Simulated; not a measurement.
# AlSi2H (triplet): from a generated start to a stationary point

Where does this start of AlSi2H (triplet) end when it is relaxed?

Program: an electronic-structure code, Gaussian basis. Level of theory: UKS PBE0/def2-TZVP. These are calculated values, not measurements.

### 1 Where the work starts

4 atoms, charge 0, spin multiplicity 3.

Atoms are counted from 1 here; the program's logs count them from 0.

Bond lengths: Si1–Al2 2.186 Å, Al2–Si3 2.186 Å, Al2–H4 1.520 Å. Angles: Si1–Al2–Si3 161.6°, Si1–Al2–H4 99.2°, Si3–Al2–H4 99.2°.

Geometry (Å):

```xyz
4

Si   -2.1576   -0.1346    0.0000
Al    0.0000    0.2154    0.0000
Si    2.1576   -0.1346    0.0000
H     0.0000    1.7354    0.0000
```

The start was built by rule and, where that kept it together, relaxed with GFN2-xTB. Sticks and bond lists go by distance. 

### 2 The run

in.yaml reads:

```yaml
crystal:
  periodic: [false, false, false]
  atoms:
    - {symbol: Si, position_ang: [-2.157600, -0.134605, 0.000000]}
    - {symbol: Al, position_ang: [0.000000, 0.215395, 0.000000]}
    - {symbol: Si, position_ang: [2.157600, -0.134605, 0.000000]}
    - {symbol: H, position_ang: [0.000000, 1.735395, 0.000000]}
basis:
  gaussian: {orbitals: def2-TZVP}
magnetization: {spin_polarized: true, initial_magnetization: 2}
hamiltonian: {xc: pbe0}
relax: {f_tol: 0.004, max_steps: 80}
```

On the command line:

```console
$ dft run in.yaml --threads 1 --pin off --events-out ev --progress --plain --max-ram 2176MiB
```

Standard output:

```text
Functional definition: PBE0
  name "PBE0"
  cite "Adamo & Barone, J. Chem. Phys. 110, 6158 (1999) doi:10.1063/1.478522"
  cite "Perdew, Burke & Ernzerhof, Phys. Rev. Lett. 77, 3865 (1996) doi:10.1103/PhysRevLett.77.3865"
  parent pbe
  parameter a = 0.25
  parameter kappa = 0.804
  parameter beta = 0.06672455060314922
  exchange = (1 - a)*pbe_x(kappa = kappa, mu = beta*pi^2/3) + a*exact_x
  correlation = pbe_c(beta = beta)
859 factors; their error is unknown
mean field evaluation 1: about -22351.5369 eV, gradient 1.0e1 eV
mean field evaluation 2: about -22351.6508 eV, gradient 9.7e0 eV
mean field evaluation 4: about -22352.5368 eV, gradient 5.9e-1 eV
mean field evaluation 8: about -22352.5495 eV, gradient 5.9e-2 eV
mean field evaluation 16: about -22352.6278 eV, gradient 6.0e-4 eV
mean field evaluation 32: about -22353.1162 eV, gradient 5.2e-5 eV
mean field evaluation 64: about -22352.6396 eV, gradient 2.3e-1 eV
mean field evaluation 96: about -22353.1208 eV, gradient 3.7e-2 eV
mean field -22353.12399753 eV, -821.4621554177 hartree, gradient 2.7e-6 eV, S^2 2.190852; 8 other end points of the search recorded, 0 dependent functions left out
the calculation of the forces begins
reference -22353.12402443 eV, -821.4621564063 hartree; 22, 20 occupied and 95, 97 virtual orbitals, 859 factors
relax step   1: F+E_penalty+E_count = -22353.12399753 eV  Δ(F+E_penalty+E_count) = +0.000e0 eV  max|allowed force component| = 3.091e0 eV/Å  Δτ_max = 0.0000 Å  (414 SCF iters, accepted)
these checks for a lower state are left out or cut short: starts, cluster_reference, orbital_swaps, neighbouring_geometries, increment
859 factors; their error is unknown
mean field -22353.81500113 eV, -821.4875493317 hartree, gradient 4.5e-6 eV, S^2 2.033396; 1 other end points of the search recorded, 0 dependent functions left out
the calculation of the forces begins
reference -22353.81502859 eV, -821.4875503407 hartree; 22, 20 occupied and 95, 97 virtual orbitals, 859 factors
relax step   2: F+E_penalty+E_count = -22353.81500113 eV  Δ(F+E_penalty+E_count) = -6.910e-1 eV  max|allowed force component| = 6.884e-1 eV/Å  Δτ_max = 0.1769 Å  (77 SCF iters, accepted)
these checks for a lower state are left out or cut short: starts, cluster_reference, orbital_swaps, neighbouring_geometries, increment
859 factors; their error is unknown
mean field evaluation 128: about -22353.6384 eV, gradient 4.9e0 eV
mean field -22353.82886148 eV, -821.4880586899 hartree, gradient 8.0e-6 eV, S^2 2.012757; 0 other end points of the search recorded, 0 dependent functions left out
the calculation of the forces begins
reference -22353.82888924 eV, -821.4880597103 hartree; 22, 20 occupied and 95, 97 virtual orbitals, 859 factors
relax step   3: F+E_penalty+E_count = -22353.82886148 eV  Δ(F+E_penalty+E_count) = -1.386e-2 eV  max|allowed force component| = 5.147e-1 eV/Å  Δτ_max = 0.1713 Å  (69 SCF iters, accepted)
these checks for a lower state are left out or cut short: starts, cluster_reference, orbital_swaps, neighbouring_geometries, increment
859 factors; their error is unknown
mean field -22353.87581534 eV, -821.4897842124 hartree, gradient 7.6e-6 eV, S^2 2.014493; 0 other end points of the search recorded, 0 dependent functions left out
the calculation of the forces begins
reference -22353.87584303 eV, -821.4897852303 hartree; 22, 20 occupied and 95, 97 virtual orbitals, 859 factors
relax step   4: F+E_penalty+E_count = -22353.87581534 eV  Δ(F+E_penalty+E_count) = -4.695e-2 eV  max|allowed force component| = 1.219e-1 eV/Å  Δτ_max = 0.1289 Å  (67 SCF iters, accepted)
these checks for a lower state are left out or cut short: starts, cluster_reference, orbital_swaps, neighbouring_geometries, increment
859 factors; their error is unknown
mean field evaluation 160: about -22353.8841 eV, gradient 1.1e-3 eV
mean field -22353.88470955 eV, -821.4901110688 hartree, gradient 6.4e-6 eV, S^2 2.077801; 1 other end points of the search recorded, 0 dependent functions left out
the calculation of the forces begins
reference -22353.88473735 eV, -821.4901120905 hartree; 22, 20 occupied and 95, 97 virtual orbitals, 859 factors
WARN: the results are in doubt because the forces break the atoms' symmetry
relax step   5: F+E_penalty+E_count = -22353.88470955 eV  Δ(F+E_penalty+E_count) = -8.894e-3 eV  max|allowed force component| = 1.610e-1 eV/Å  Δτ_max = 0.0554 Å  (147 SCF iters, accepted)
these checks for a lower state are left out or cut short: starts, cluster_reference, orbital_swaps, neighbouring_geometries, increment
859 factors; their error is unknown
mean field evaluation 192: about -22353.8913 eV, gradient 2.0e-5 eV
mean field -22353.89131999 eV, -821.4903539977 hartree, gradient 9.5e-6 eV, S^2 2.134984; 0 other end points of the search recorded, 0 dependent functions left out
the calculation of the forces begins
reference -22353.89134788 eV, -821.4903550230 hartree; 22, 20 occupied and 95, 97 virtual orbitals, 859 factors
relax step   6: F+E_penalty+E_count = -22353.89131999 eV  Δ(F+E_penalty+E_count) = -6.610e-3 eV  max|allowed force component| = 1.574e-1 eV/Å  Δτ_max = 0.0298 Å  (74 SCF iters, accepted)
these checks for a lower state are left out or cut short: starts, cluster_reference, orbital_swaps, neighbouring_geometries, increment
859 factors; their error is unknown
mean field -22353.90093444 eV, -821.4907073224 hartree, gradient 1.6e-6 eV, S^2 2.203533; 0 other end points of the search recorded, 0 dependent functions left out
the calculation of the forces begins
reference -22353.90096242 eV, -821.4907083506 hartree; 22, 20 occupied and 95, 97 virtual orbitals, 859 factors
relax step   7: F+E_penalty+E_count = -22353.90093444 eV  Δ(F+E_penalty+E_count) = -9.614e-3 eV  max|allowed force component| = 1.796e-1 eV/Å  Δτ_max = 0.0393 Å  (82 SCF iters, accepted)
these checks for a lower state are left out or cut short: starts, cluster_reference, orbital_swaps, neighbouring_geometries, increment
859 factors; their error is unknown
mean field evaluation 224: about -22353.9463 eV, gradient 9.6e-6 eV
mean field -22353.94627593 eV, -821.4923735913 hartree, gradient 9.6e-6 eV, S^2 2.454515; 0 other end points of the search recorded, 0 dependent functions left out
the calculation of the forces begins
reference -22353.94630444 eV, -821.4923746393 hartree; 22, 20 occupied and 95, 97 virtual orbitals, 859 factors
relax step   8: F+E_penalty+E_count = -22353.94627593 eV  Δ(F+E_penalty+E_count) = -4.534e-2 eV  max|allowed force component| = 3.200e-1 eV/Å  Δτ_max = 0.1951 Å  (79 SCF iters, accepted)
these checks for a lower state are left out or cut short: starts, cluster_reference, orbital_swaps, neighbouring_geometries, increment
859 factors; their error is unknown
mean field -22353.99600993 eV, -821.4942012822 hartree, gradient 2.4e-6 eV, S^2 2.629176; 0 other end points of the search recorded, 0 dependent functions left out
the calculation of the forces begins
reference -22353.99603890 eV, -821.4942023470 hartree; 22, 20 occupied and 95, 97 virtual orbitals, 859 factors
relax step   9: F+E_penalty+E_count = -22353.99600993 eV  Δ(F+E_penalty+E_count) = -4.973e-2 eV  max|allowed force component| = 2.509e-1 eV/Å  Δτ_max = 0.1954 Å  (61 SCF iters, accepted)
these checks for a lower state are left out or cut short: starts, cluster_reference, orbital_swaps, neighbouring_geometries, increment
859 factors; their error is unknown
mean field evaluation 256: about -22354.0686 eV, gradient 4.5e-2 eV
mean field -22354.06861120 eV, -821.4968693296 hartree, gradient 6.1e-6 eV, S^2 2.664574; 1 other end points of the search recorded, 0 dependent functions left out
the calculation of the forces begins
reference -22354.06864001 eV, -821.4968703886 hartree; 22, 20 occupied and 95, 97 virtual orbitals, 859 factors
WARN: the results are in doubt because the forces break the atoms' symmetry
relax step  10: F+E_penalty+E_count = -22354.06861120 eV  Δ(F+E_penalty+E_count) = -7.260e-2 eV  max|allowed force component| = 4.629e-1 eV/Å  Δτ_max = 0.1914 Å  (148 SCF iters, accepted)
these checks for a lower state are left out or cut short: starts, cluster_reference, orbital_swaps, neighbouring_geometries, increment
859 factors; their error is unknown
mean field -22354.16574354 eV, -821.5004388772 hartree, gradient 2.2e-7 eV, S^2 2.609816; 0 other end points of the search recorded, 0 dependent functions left out
the calculation of the forces begins
reference -22354.16577223 eV, -821.5004399316 hartree; 22, 20 occupied and 95, 97 virtual orbitals, 859 factors
relax step  11: F+E_penalty+E_count = -22354.16574354 eV  Δ(F+E_penalty+E_count) = -9.713e-2 eV  max|allowed force component| = 5.490e-1 eV/Å  Δτ_max = 0.0974 Å  (134 SCF iters, accepted)
these checks for a lower state are left out or cut short: starts, cluster_reference, orbital_swaps, neighbouring_geometries, increment
859 factors; their error is unknown
mean field evaluation 288: about -22354.4259 eV, gradient 8.1e-2 eV
mean field -22354.42637417 eV, -821.5100168765 hartree, gradient 8.2e-6 eV, S^2 2.676783; 0 other end points of the search recorded, 0 dependent functions left out
the calculation of the forces begins
reference -22354.42640276 eV, -821.5100179269 hartree; 22, 20 occupied and 95, 97 virtual orbitals, 859 factors
relax step  12: F+E_penalty+E_count = -22354.42637417 eV  Δ(F+E_penalty+E_count) = -2.606e-1 eV  max|allowed force component| = 9.956e-1 eV/Å  Δτ_max = 0.1480 Å  (94 SCF iters, accepted)
these checks for a lower state are left out or cut short: starts, cluster_reference, orbital_swaps, neighbouring_geometries, increment
859 factors; their error is unknown
mean field -22354.85849612 eV, -821.5258970651 hartree, gradient 9.3e-6 eV, S^2 2.388196; 0 other end points of the search recorded, 0 dependent functions left out
the calculation of the forces begins
reference -22354.85852390 eV, -821.5258980861 hartree; 22, 20 occupied and 95, 97 virtual orbitals, 859 factors
relax step  13: F+E_penalty+E_count = -22354.85849612 eV  Δ(F+E_penalty+E_count) = -4.321e-1 eV  max|allowed force component| = 1.223e0 eV/Å  Δτ_max = 0.1991 Å  (70 SCF iters, accepted)
these checks for a lower state are left out or cut short: starts, cluster_reference, orbital_swaps, neighbouring_geometries, increment
859 factors; their error is unknown
mean field evaluation 320: about -22355.4466 eV, gradient 1.9e-5 eV
mean field -22355.44662075 eV, -821.5475102465 hartree, gradient 3.9e-7 eV, S^2 2.011319; 0 other end points of the search recorded, 0 dependent functions left out
the calculation of the forces begins
reference -22355.44664772 eV, -821.5475112378 hartree; 22, 20 occupied and 95, 97 virtual orbitals, 859 factors
relax step  14: F+E_penalty+E_count = -22355.44662075 eV  Δ(F+E_penalty+E_count) = -5.881e-1 eV  max|allowed force component| = 1.660e0 eV/Å  Δτ_max = 0.1949 Å  (131 SCF iters, accepted)
these checks for a lower state are left out or cut short: starts, cluster_reference, orbital_swaps, neighbouring_geometries, increment
859 factors; their error is unknown
mean field -22356.12414571 eV, -821.5724088296 hartree, gradient 1.6e-5 eV, S^2 2.014413; 0 other end points of the search recorded, 0 dependent functions left out
the calculation of the forces begins
reference -22356.12417297 eV, -821.5724098316 hartree; 22, 20 occupied and 95, 97 virtual orbitals, 859 factors
relax step  15: F+E_penalty+E_count = -22356.12414571 eV  Δ(F+E_penalty+E_count) = -6.775e-1 eV  max|allowed force component| = 1.431e0 eV/Å  Δτ_max = 0.1955 Å  (74 SCF iters, accepted)
these checks for a lower state are left out or cut short: starts, cluster_reference, orbital_swaps, neighbouring_geometries, increment
859 factors; their error is unknown
mean field -22356.21830989 eV, -821.5758692993 hartree, gradient 2.5e-5 eV, S^2 2.014230; 0 other end points of the search recorded, 0 dependent functions left out
the calculation of the forces begins
reference -22356.21833758 eV, -821.5758703168 hartree; 22, 20 occupied and 95, 97 virtual orbitals, 859 factors
relax step  16: F+E_penalty+E_count = -22356.21830989 eV  Δ(F+E_penalty+E_count) = -9.416e-2 eV  max|allowed force component| = 2.390e0 eV/Å  Δτ_max = 0.1954 Å  (45 SCF iters, accepted)
these checks for a lower state are left out or cut short: starts, cluster_reference, orbital_swaps, neighbouring_geometries, increment
859 factors; their error is unknown
mean field evaluation 352: about -22356.3464 eV, gradient 1.4e-5 eV
mean field -22356.34638518 eV, -821.5805759794 hartree, gradient 1.4e-5 eV, S^2 2.015113; 0 other end points of the search recorded, 0 dependent functions left out
the calculation of the forces begins
reference -22356.34641268 eV, -821.5805769901 hartree; 22, 20 occupied and 95, 97 virtual orbitals, 859 factors
relax step  17: F+E_penalty+E_count = -22356.34638518 eV  Δ(F+E_penalty+E_count) = -1.281e-1 eV  max|allowed force component| = 6.686e-1 eV/Å  Δτ_max = 0.1068 Å  (51 SCF iters, accepted)
these checks for a lower state are left out or cut short: starts, cluster_reference, orbital_swaps, neighbouring_geometries, increment
859 factors; their error is unknown
mean field -22356.37248058 eV, -821.5815349678 hartree, gradient 1.7e-5 eV, S^2 2.014978; 0 other end points of the search recorded, 0 dependent functions left out
the calculation of the forces begins
reference -22356.37250818 eV, -821.5815359821 hartree; 22, 20 occupied and 95, 97 virtual orbitals, 859 factors
relax step  18: F+E_penalty+E_count = -22356.37248058 eV  Δ(F+E_penalty+E_count) = -2.610e-2 eV  max|allowed force component| = 1.419e-1 eV/Å  Δτ_max = 0.0299 Å  (46 SCF iters, accepted)
these checks for a lower state are left out or cut short: starts, cluster_reference, orbital_swaps, neighbouring_geometries, increment
859 factors; their error is unknown
mean field -22356.37341861 eV, -821.5815694399 hartree, gradient 7.6e-6 eV, S^2 2.014934; 0 other end points of the search recorded, 0 dependent functions left out
the calculation of the forces begins
reference -22356.37344623 eV, -821.5815704546 hartree; 22, 20 occupied and 95, 97 virtual orbitals, 859 factors
relax step  19: F+E_penalty+E_count = -22356.37341861 eV  Δ(F+E_penalty+E_count) = -9.380e-4 eV  max|allowed force component| = 2.717e-3 eV/Å  Δτ_max = 0.0075 Å  (44 SCF iters, accepted)
859 factors; their error is unknown
mean field evaluation 384: about -22356.3734 eV, gradient 1.8e-4 eV
mean field -22356.37341861 eV, -821.5815694399 hartree, gradient 7.6e-6 eV, S^2 2.014934; 5 other end points of the search recorded, 0 dependent functions left out
the calculation of the forces begins
reference -22356.37344623 eV, -821.5815704546 hartree; 22, 20 occupied and 95, 97 virtual orbitals, 859 factors
Total energy: -22356.37344623 eV, -821.5815704546 hartree
Atom 0 at    -1.109825    -1.031283     0.000834 Å, force     0.002717    -0.000895     0.000051 eV/Å
Atom 1 at     0.000865     1.081787    -0.000234 Å, force    -0.001423     0.000198    -0.000237 eV/Å
Atom 2 at     1.110324    -1.031834     0.000604 Å, force    -0.002353    -0.000075     0.000051 eV/Å
Atom 3 at    -0.001364     2.662910    -0.001204 Å, force     0.001060     0.000772     0.000135 eV/Å
Dipole moment:     0.000306     0.182729    -0.000049 e Å
```

Wall time 8.6 min (1 thread of Arm Neoverse N1, shared host); peak memory 0.39 GiB.

The steps of the relaxation:

| step | energy from step 1 (eV) | largest force component (eV/Å) |
| --- | --- | --- |
| 1 | 0.0000 | 3.0909 |
| 2 | -0.6910 | 0.6884 |
| 3 | -0.7049 | 0.5147 |
| 4 | -0.7518 | 0.1219 |
| 5 | -0.7607 | 0.1610 |
| 6 | -0.7673 | 0.1574 |
| 7 | -0.7769 | 0.1796 |
| 8 | -0.8223 | 0.3200 |
| 9 | -0.8720 | 0.2509 |
| 10 | -0.9446 | 0.4629 |
| 11 | -1.0417 | 0.5490 |
| 12 | -1.3024 | 0.9956 |
| 13 | -1.7345 | 1.2235 |
| 14 | -2.3226 | 1.6603 |
| 15 | -3.0001 | 1.4313 |
| 16 | -3.0943 | 2.3904 |
| 17 | -3.2224 | 0.6686 |
| 18 | -3.2485 | 0.1419 |
| 19 | -3.2494 | 0.0027 |

Bonds that changed most:

| bond | before (Å) | after (Å) | change (Å) |
| --- | --- | --- | --- |
| Si1–Si3 | 4.315 | 2.220 | -2.095 |
| Si1–Al2 | 2.186 | 2.387 | +0.201 |
| Al2–Si3 | 2.186 | 2.387 | +0.201 |
| Al2–H4 | 1.520 | 1.581 | +0.061 |

Mulliken charges at the end point, from the report:

| atom | value (e) |
| --- | --- |
| Si1 | -0.09 |
| Al2 | 0.23 |
| Si3 | -0.09 |
| H4 | -0.05 |

At the end: Bond lengths: Si1–Al2 2.387 Å, Si1–Si3 2.220 Å, Al2–Si3 2.387 Å, Al2–H4 1.581 Å. Angles: Al2–Si1–Si3 62.3°, Si1–Al2–Si3 55.4°, Si1–Al2–H4 152.2°, Si3–Al2–H4 152.4°, Si1–Si3–Al2 62.3°.

### 3 Summary of results

| quantity | value |
| --- | --- |
| steps | 19 |
| energy gained | 3.249 eV |
| shift from the start (rms) | 1.163 Å |
| total energy | -22356.3734 eV |
| dipole moment | 0.88 D |
| ⟨S²⟩ | 2.015 |

What this shows: By distance, Si1–Si3 formed. Si1–Si3 went from 4.315 to 2.220 Å. No vibrations were run, so this is a stationary point, not a proven minimum, and this spin need not be the ground state's.
